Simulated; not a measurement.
# GaSe, first-principles data

GaSe:
```
CELL_PARAMETERS angstrom
      3.81575     0.00000     0.00000
     -1.90788     3.30454     0.00000
      0.00000     0.00000    18.21661
ATOMIC_POSITIONS crystal
  Ga 0.33333 0.66667 0.18224
  Ga 0.66667 0.33333 0.81776
  Ga 0.66667 0.33333 0.68224
  Ga 0.33333 0.66667 0.31776
  Se 0.33333 0.66667 0.61794
  Se 0.66667 0.33333 0.38206
  Se 0.66667 0.33333 0.11794
  Se 0.33333 0.66667 0.88206
```

Space group P6_3/mmc (No. 194); conventional cell a = 3.816 Å, b = 3.816 Å, c = 18.217 Å, α = 90.00°, β = 90.00°, γ = 120.00°.

Method: the unnamed program at the PBE level (PAW). Structure relaxed to zero pressure with the same functional. Other levels are named where they apply.

Cell and energy:

- Volume per atom: 28.71 Å³
- Density: 4.30 g/cm³
- Formation energy from the elements (no fitted shifts): -57 kJ/mol of atoms

Electronic structure:

- Band gap = 1.34 eV (smallest direct gap 1.36 eV)
- Valence-band maximum = on the K–Γ line, 86 % of the way from K
- Conduction-band minimum = at Γ

Measured values beside these (the calculation is for a static lattice, so differences also hold thermal and zero-point effects unless the basis says static lattice):

| quantity | measured | PBE | basis and source |
|---|---|---|---|
| gap (eV) | 2.02 | 1.34 (no spin–orbit coupling) | temperature not stated; as given in Sangtae Kim, Miso Lee, Changho Hong et al., Scientific Data (2020), doi:10.1038/s41597-020-00723-8 |

Symmetry was held in the PBE relaxation. The volume lies over 15 % above that of the usual cell of this phase: another minimum, or an error of the functional. A crystal of weakly bound layers computed without a dispersion correction: the cell and the soft elastic constants depend strongly on that. The references are the lowest solids computed at this level, not always the standard phases. Spin–orbit coupling is left out wherever it is not named.

Potentials: the later of the program's two PAW sets.
